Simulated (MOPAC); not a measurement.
Input for MOPAC: AM1 on SiH, 2S+1 = 2, a point of a bond scan (R = 3.059 Å).

```
AM1 1SCF PRECISE CHARGE=0 UHF MS=0.5 THREADS=1
HSi

Si    -0.00000000 1    -0.00000000 1    -0.10197149 1
H      0.00000000 1     0.00000000 1     2.95717319 1
```

It printed:

```
*******************************************************************************
 **                                                                           **
 **                              MOPAC v23.2.5                                **
 **                                                                           **
 *******************************************************************************
 ** MOPAC's Digital Object Identifier: https://doi.org/10.5281/zenodo.6511958 **
 **                                                                           **
 ** Please cite the open-source release paper for use of this MOPAC version:  **
 ** J. E. Moussa and J. J. P. Stewart (2026)                                  **
 ** MOPAC: An open-source semiempirical molecular orbital program             **
 ** J. Open Source Softw., 11(119), 8025, https://doi.org/10.21105/joss.08025 **
 *******************************************************************************

                              AM1 CALCULATION RESULTS

 *******************************************************************************
 *  AM1        - The AM1 Hamiltonian to be used
 *  UHF        - UNRESTRICTED HARTREE-FOCK CALCULATION
 *
 *
 *
 *                 CHARGE ON SYSTEM = 0
 *
 *
 *
 *  MS=        - IN MECI, MAGNETIC COMPONENT OF SPIN =  0.5
 *  PRECISE    - TIGHTER CRITERIA TO BE USED
 *  1SCF       - DO 1 SCF AND THEN STOP
 *  THREADS=1  - MULTI-THREADING NOT USED
 *  T=         - A TIME OF 172800.0 SECONDS REQUESTED
 *  DUMP=N     - RESTART FILE WRITTEN EVERY 7200.0 SECONDS REQUESTED
 *******************************************************************************
AM1 1SCF PRECISE CHARGE=0 UHF MS=0.5 THREADS=1
 HSi

   ATOM   CHEMICAL          X               Y               Z
  NUMBER   SYMBOL      (ANGSTROMS)     (ANGSTROMS)     (ANGSTROMS)

     1      Si         -0.00000000  *  -0.00000000  *  -0.10197149  *
     2       H          0.00000000  *   0.00000000  *   2.95717319  *



          CARTESIAN COORDINATES

    NO.       ATOM           X           Y           Z

     1        Si         -0.0000     -0.0000     -0.1020
     2         H          0.0000      0.0000      2.9572

  H: (AM1): M.J.S. DEWAR ET AL, J. AM. CHEM. SOC. 107 3902-3909 (1985)
 Si: (AM1): M.J.S.DEWAR, C. JIE, ORGANOMETALLICS, 6, 1486-1490 (1987).

           Empirical Formula: H Si  =     2 atoms



      MOLECULAR POINT GROUP   :   C*v


          UHF CALCULATION, NO. OF ALPHA ELECTRONS =    3
                           NO. OF BETA  ELECTRONS =    2

 -------------------------------------------------------------------------------
 AM1 1SCF PRECISE CHARGE=0 UHF MS=0.5 THREADS=1
 HSi



     1SCF WAS SPECIFIED, SO BFGS WAS NOT USED
     SCF FIELD WAS ACHIEVED


                              AM1 CALCULATION
                                                       MOPAC v23.2.5 Linux




          FINAL HEAT OF FORMATION =        167.33754 KCAL/MOL =     700.14028 KJ/MOL


          COSMO AREA              =         87.26 SQUARE ANGSTROMS
          COSMO VOLUME            =         70.31 CUBIC ANGSTROMS

          IONIZATION POTENTIAL    =          7.038792 EV
          ALPHA SOMO LUMO (EV)    =         -7.039 -0.884
          BETA  SOMO LUMO (EV)    =         -7.064 -0.870
          NO. OF ALPHA ELECTRONS  =          3
          NO. OF BETA  ELECTRONS  =          2
          MOLECULAR WEIGHT        =         29.0934         POINT GROUP:  C*v

          MOLECULAR DIMENSIONS (Angstroms)

            Atom       Atom       Distance
            H     2   Si     1     3.05914
            H     2   Si     1     0.00000
           Si     1    H     2     0.00000


          SCF CALCULATIONS        =          1





   ATOM   CHEMICAL          X               Y               Z
  NUMBER   SYMBOL      (ANGSTROMS)     (ANGSTROMS)     (ANGSTROMS)

     1      Si         -0.00000000  *  -0.00000000  *  -0.10197149  *
     2       H          0.00000000  *   0.00000000  *   2.95717319  *

                             CARTESIAN COORDINATES

   1   Si       -0.000000000    -0.000000000    -0.101971490
   2    H        0.000000000     0.000000000     2.957173190


           Empirical Formula: H Si  =     2 atoms



      MOLECULAR POINT GROUP   :   C*v


          ALPHA EIGENVALUES
 -11.15406  -8.78557  -7.03879  -0.88379  -0.08703


           BETA EIGENVALUES
  -8.77462  -7.06408  -0.87021  -0.10021   1.61310


              NET ATOMIC CHARGES AND DIPOLE CONTRIBUTIONS

  ATOM NO.   TYPE          CHARGE      No. of ELECS.   s-Pop       p-Pop
    1         Si           0.015696        3.9843     1.99774     1.98656
    2          H          -0.015696        1.0157     1.01570
 DIPOLE           X         Y         Z       TOTAL
 POINT-CHG.     0.000     0.000    -0.231     0.231
 HYBRID         0.000     0.000     0.092     0.092
 SUM            0.000     0.000    -0.139     0.139


          ATOMIC ORBITAL ELECTRON POPULATIONS

     Atom    s        px        py        pz
    1 Si   1.99774   1.00000   0.00000   0.98656
    2  H   1.01570


                    (SZ)    =    0.500000
                    (S**2)  =    1.698017


          ATOMIC ORBITAL SPIN POPULATIONS

    Atom   Total    s     px     py     pz
         Atomic
    1 Si  0.0302  0.002  1.000  0.000 -0.972
    2  H  0.9698  0.970

 **********************
 *                    *
 * JOB ENDED NORMALLY *
 *                    *
 **********************




 == MOPAC DONE ==
```

The run finished. Its determinant has ⟨S²⟩ = 1.70, a mixture of spin states.

Cost: around 0.020 core-seconds (rough).
